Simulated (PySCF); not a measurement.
# C3H6O (propylene oxide) at 6 levels

Aim: a comparison of 6 runs (B2PLYP/def2-SVP, PBE/def2-SVP, r2SCAN/def2-SVP, revPBE/def2-SVP, SCS-MP2/def2-SVP, CCSD(T)/def2-SVP) of C3H6O (propylene oxide). Input form: a Python script.

Program for the calculation: PySCF 2.14.0.

1 further run of the same task is left out (set aside as unsound or not needed).

**What is known from experiment.**

Propylene oxide is a strained C–C–O ring with a methyl group on one carbon, which makes the molecule a chiral asymmetric top with a hindered threefold rotor.

The overall shape is fixed by the rotational constants, given here in Watson's A-reduction. For the main isotopologue in its first excited torsional state, v₂₄ = 1, millimetre and submillimetre spectra of the vapour at room temperature give A = 18014.52121 ± 0.00033, B = 6670.114709 ± 0.000091 and C = 5944.996211 ± 0.000098 MHz with the ERHAM program [2]. An XIAM fit shifts B up and C down by about 0.7 MHz each [2], far more than the fit errors.

With the ring CH₂ group deuterated (CH₃CHCD₂O), millimetre-wave spectra of the racemic gas give ground-state values of A = 15916.94408 ± 0.00033, B = 6246.89029 ± 0.00057 and C = 5545.60017 ± 0.00058 MHz from an XIAM fit [1]. Both sets include vibrational averaging, which typically lowers such constants by up to about 1 % from those of the equilibrium structure.

The methyl group turns against a barrier V₃ derived from torsional splittings. For the main isotopologue, earlier work quoted in the papers gives 895 ± 5 cm⁻¹ [1] and, for the ground state, 892.71 ± 0.58 cm⁻¹ [1, 2]. The first excited torsional state gives 894.508 ± 0.026 cm⁻¹ in an XIAM fit with the reduced rotational constant F₀ fixed [2], and 898.661 ± 0.089 cm⁻¹ in a quoted analysis [1]. The deuterated species gives 882.8 ± 1.7 cm⁻¹ with that constant fitted, which directly affects V₃ [1]. Since the Born–Oppenheimer potential is the same for both isotopologues, the lower value must reflect the effective model or vibrational averaging, not a different electronic barrier.

The polar ring gives dipole components of 0.95, 1.67 and 0.56 D along the principal axes a, b and c, quoted from earlier work [2].

Sources

[1] "The Millimeter-Wave Spectrum of Doubly Deuterated Propylene Oxide CH$_3$CHCD$_2$O" (2021, arXiv:2104.08151)
[2] "Deciphering the Rotational Spectrum of the First Excited Torsional State of Propylene Oxide" (2021, arXiv:2105.10248)

This is context; the session makes no direct comparison.

## 1. The structure to begin with

C3H6O: 10 atoms, total charge 0, spin state singlet. As SMILES, `CC1CO1`. Geometry: relaxed at PBE0-D4/def2-TZVP.

Bond lengths: C1–C2 1.495 Å, C2–C3 1.459 Å, C2–O4 1.420 Å, C3–O4 1.418 Å, C1–H5 1.091 Å, C1–H6 1.093 Å, C1–H7 1.093 Å, C2–H8 1.090 Å, C3–H9 1.088 Å, C3–H10 1.087 Å. Some angles: C1–C2–C3 122.2°, C1–C2–O4 116.7°, C3–C2–O4 59.0°, C2–C3–O4 59.1°, C2–O4–C3 61.9°, C1–C2–H8 115.7°, C3–C2–H8 117.1°, O4–C2–H8 113.3°, C2–C1–H5 110.5°, C2–C1–H6 110.6°.

## 2. The energy at B2PLYP/def2-SVP (run 1)

The input, run.py:

```python
from pyscf import gto, dft, mp

mol = gto.M(
    atom='''
C      0.398354     0.761938    -2.196996
C      0.848109    -0.441818     0.319364
C     -1.033302    -0.382481     2.333623
O     -0.624743    -2.609145     0.899132
H     -1.622519     0.874376    -2.593838
H      1.188827     2.669994    -2.239892
H      1.294462    -0.333726    -3.700651
H      2.820605    -0.620586     0.884770
H     -2.827597     0.562760     1.995551
H     -0.442196    -0.481124     4.298938
''',
    max_memory=1860,
    unit='bohr',
    spin=0,
    basis='def2-svp',
    verbose=4,
)

myscf = dft.RKS(mol)
myscf.xc = '0.53*HF + 0.47*B88, 0.73*LYP'
myscf.grids.level = 5
myscf.conv_tol = 1e-10
myscf.kernel()
if not myscf.converged:
    myscf = myscf.newton().run(myscf.mo_coeff, myscf.mo_occ)

pt = mp.MP2(myscf, frozen=4).run()
e_final = myscf.e_tot + 0.27 * pt.e_corr
print('PT2 part  %.8f' % (0.27 * pt.e_corr))
print('Final energy', e_final)
```

The run is started by

```bash
OMP_NUM_THREADS=1 python run.py
```

The log of the run:

```text
PySCF version 2.14.0

[... 80 lines left out ...]
converged SCF energy = -192.557045477009
[... 1 line left out ...]
******** <class 'pyscf.mp.mp2.RMP2'> ********
nocc = 12, nmo = 82
frozen orbitals 4
E(RMP2) = -193.290567511265  E_corr = -0.733522034255813
E(SCS-RMP2) = -193.282718513017  E_corr = -0.725673036008208
E_corr(same-spin) = -0.17833085203704
E_corr(oppo-spin) = -0.555191182218774
PT2 part  -0.19805095
Final energy -192.7550964262582
```

Run time: 21 s. Hardware: 1 thread of Intel Xeon at 2.70GHz, shared host; peak memory 0.43 GiB.

## 3. The energy at PBE/def2-SVP (run 2)

The input, calc.py:

```python
# CC1CO1
from pyscf import gto, dft

mol = gto.M(
    atom='''
C        0.210800       0.403200      -1.162600
C        0.448800      -0.233800       0.169000
C       -0.546800      -0.202400       1.234900
O       -0.330600      -1.380700       0.475800
H       -0.858600       0.462700      -1.372600
H        0.629100       1.412900      -1.185300
H        0.685000      -0.176600      -1.958300
H        1.492600      -0.328400       0.468200
H       -1.496300       0.297800       1.056000
H       -0.234000      -0.254600       2.274900
''',
    spin=0,
    max_memory=1860,
    verbose=3,
    basis='def2-svp',
)

mf = dft.RKS(mol, xc='pbe')
mf.grids.level = 5
mf.conv_tol = 1e-10
mf.kernel()
if not mf.converged:
    mf = mf.newton().run(mf.mo_coeff, mf.mo_occ)

e_tot = mf.e_tot
print(f'total energy: {e_tot:.8f} hartree')
```

The run is started by

```bash
OMP_NUM_THREADS=1 python calc.py
```

The log of the run:

```text
converged SCF energy = -192.722641636605
total energy: -192.72264164 hartree
```

Wall time 29 s (1 thread of Intel Xeon at 2.70GHz, shared host); peak memory 0.43 GiB.

Runs 3 to 5 aren't shown in full; the table further down has their settings and results.

## 4. A single-point energy at CCSD(T)/def2-SVP (run 6)

The input, calc.py:

```python
from pyscf import gto, cc

mol = gto.M(
    atom=[
    ('C', (0.210800, 0.403200, -1.162600)),
    ('C', (0.448800, -0.233800, 0.169000)),
    ('C', (-0.546800, -0.202400, 1.234900)),
    ('O', (-0.330600, -1.380700, 0.475800)),
    ('H', (-0.858600, 0.462700, -1.372600)),
    ('H', (0.629100, 1.412900, -1.185300)),
    ('H', (0.685000, -0.176600, -1.958300)),
    ('H', (1.492600, -0.328400, 0.468200)),
    ('H', (-1.496300, 0.297800, 1.056000)),
    ('H', (-0.234000, -0.254600, 2.274900)),
],
    verbose=4,
    max_memory=1860,
    charge=0,
    basis='def2-svp',
)

mf = mol.RHF()
mf.conv_tol = 1e-10
mf.kernel()
if not mf.converged:
    mf = mf.newton().run(mf.mo_coeff, mf.mo_occ)

mycc = cc.CCSD(mf, frozen=4)
mycc.kernel()
e_t = mycc.ccsd_t()
e_final = mycc.e_tot + e_t
print('E(%s) = %.9f' % ('CCSD(T)', e_final))
```

The run is started by

```bash
OMP_NUM_THREADS=1 python calc.py
```

The log of the run:

```text
PySCF version 2.14.0

[... 66 lines left out ...]
converged SCF energy = -191.7656432157
[... 12 lines left out ...]
Init t2, MP2 energy = -192.368413932549  E_corr(MP2) -0.60277071684934
[... 12 lines left out ...]
CCSD converged
[... 2 lines left out ...]
E(CCSD(T)) = -192.426982159
```

It took 36 s on 1 thread of Intel Xeon at 2.70GHz, shared host; peak memory 0.46 GiB.

## 5. All runs side by side

| run | level | frozen core orbitals | integration grid | energy (Eh) | dipole moment (D) of the reference | HOMO energy (eV) | LUMO energy (eV) | wall time |
| --- | --- | --- | --- | --- | --- | --- | --- | --- |
| 1 | B2PLYP/def2-SVP | 4 | 5 | -192.755096 | 2.13 | -9.27 | 3.14 | 21 s |
| 2 | PBE/def2-SVP | – | 5 | -192.722642 | 1.78 | -5.83 | 1.35 | 29 s |
| 3 | r2SCAN/def2-SVP | – | 5 | -192.849007 | 1.93 | -6.24 | 2.16 | 37 s |
| 4 | revPBE/def2-SVP | – | 5 | -192.908354 | 1.77 | -5.80 | 1.41 | 24 s |
| 5 | SCS-MP2/def2-SVP | 4 | – | -192.362766 | 2.38 | -11.83 | 5.04 | 2.3 s |
| 6 | CCSD(T)/def2-SVP | 4 | – | -192.426982 | 2.38 | -11.83 | 5.04 | 36 s |

## 6. Results

| quantity | value |
| --- | --- |
| run 6: total energy | -192.42698 Eh |
| run 6: dipole moment (Hartree–Fock density) | 2.38 D |
| run 6: HOMO energy (Hartree–Fock orbitals) | -11.83 eV |
| run 6: LUMO energy (Hartree–Fock orbitals) | 5.04 eV |
| run 6: HOMO–LUMO gap (Hartree–Fock orbitals) | 16.87 eV |
| run 6: correlation energy (4 core orbitals frozen) | -661.3 mEh |
| run 6: (T) correction | -19.07 mEh |
| run 6: T1 diagnostic | 0.010 |

In words: Over runs 1, 2, 3, 4 the dipole moment (its size) runs from 1.77 D (revPBE/def2-SVP) to 2.13 D (B2PLYP/def2-SVP). A double hybrid's value is that of its SCF part. Over runs 1, 2, 3, 4 the HOMO–LUMO gap runs from 7.18 eV (PBE/def2-SVP) to 12.41 eV (B2PLYP/def2-SVP). Totals of different functionals can't be ranked against each other. All runs together took 2.5 min, the longest 37 s.
